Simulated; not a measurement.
**bcc Li**

Method: PBE (PAW).

Run with plane-wave cutoff 500 eV, 2×2×2 k mesh, Fermi–Dirac smearing 0.1 eV, cell of 250 sites, scalar-relativistic PAW data made under PBE.

Cell: relaxed at this level.

```yaml
vacancy_formation_energy: 0.46 eV
vacancy_formation_energy_before_relaxation: 0.61 eV
```

Measured, for comparison: vacancy formation energy 0.4 eV (not corrected to a static lattice, monovacancy; as tabulated in Riffe and Christensen (2024), arXiv:2406.09527). Computed (rounded) less measured: vacancy formation energy within the reference's last digit.

Note: energies are extrapolated to zero smearing, and mesh and cell size move such values by some hundredths of an eV or more.

Static lattice: no zero-point or thermal effects.
